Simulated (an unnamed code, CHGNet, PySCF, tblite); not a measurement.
# Diamond-structure Si, cohesive energy

Reference value: 4.68 ± 0.08 eV/atom (measured, from 0 K enthalpies of formation; zero-point vibration energy (9/8 kB θD) added; as tabulated in Csonka et al. (2009), arXiv:0903.4037).

| level (code) | value (eV/atom) | cell (Å³/atom) |
|---|---|---|
| IPEA1-xTB (tblite) | 7.47 | 20.75 |
| CHGNet-r²SCAN | 4.59 | 20.14 |
| LDA (unnamed code) | … | 19.70 |
| PBE (PySCF) | 4.56 ± 0.04 | 20.50 |
| PBEsol-D3(BJ) (unnamed code) | 5.21 | 19.63 |
| r²SCAN (unnamed code) | 4.67 | 20.17 |
| r²SCAN0 (unnamed code) | 4.59 | 19.97 |
| r²SCANh (unnamed code) | 4.64 | 20.09 |
| Hartree–Fock (PySCF) | … | 20.78 |
| MP2 (PySCF) | 5.20 ± 0.2 | 19.57 |
| CCSD(T) (PySCF) | … | 19.89 |

### Question
Fill in the missing entries.

### Answer

- LDA (unnamed code), value (eV/atom): 5.29
- Hartree–Fock (PySCF), value (eV/atom): 3.12 ± 0.08
- CCSD(T) (PySCF), value (eV/atom): 4.90 ± 0.2

Errors against the reference: IPEA1-xTB +2.79 eV/atom, CHGNet-r²SCAN -0.09 eV/atom, LDA +0.61 eV/atom, PBE -0.12 eV/atom, PBEsol-D3(BJ) +0.53 eV/atom, r²SCAN -0.01 eV/atom, r²SCAN0 -0.09 eV/atom, r²SCANh -0.04 eV/atom, Hartree–Fock -1.56 eV/atom, MP2 +0.52 eV/atom, CCSD(T) +0.22 eV/atom.

Leaving aside IPEA1-xTB (doubt noted below), CHGNet-r²SCAN (doubt noted below): Once the reference is moved by up to 0.08 eV/atom (a margin picked here for doubts on the reference and the settings) and values within 0.03 eV/atom count as equal, the nearest can be r²SCAN (-0.01 eV/atom), r²SCANh (-0.04 eV/atom), r²SCAN0 (-0.09 eV/atom) or PBE (-0.12 eV/atom), going by the central values. CCSD(T) can't be ruled out either, since its bar of 0.2 eV/atom overlaps the reference's. Farthest off among them: Hartree–Fock (-1.56 eV/atom).

Published values of wave-function and many-body methods: 4.15 eV/atom (published CCSD value, static lattice, TZVP, extrapolated in k, at the 300 K lattice constant; McClain et al. (2017), arXiv:1701.04832).

Free atoms are spin-polarised, in the lowest state found; at levels without +SOC their spin–orbit coupling is left out.  A ± on a computed value is a rough bar: the spread of its extrapolation, a floor set from checks against published values, or a statistical error. IPEA1-xTB: the free atoms are run in the same model without spin. IPEA1-xTB: this parameter set was refitted to ionisation energies, not structures. IPEA1-xTB: the run uses a supercell at the zone centre in place of a k mesh. CHGNet-r²SCAN: free atoms can lie outside what these potentials were trained on. Each level is taken at its own relaxed cell. Cutoffs and k meshes differ between the levels. The unnamed code's density-functional and Hartree–Fock values are scalar-relativistic unless marked +SOC, with PAW data made under PBE.

Machine-learned potentials (CHGNet-r²SCAN) are trained on DFT data: a solid inside that data is no test of them.

Differences are worked out from the printed values.
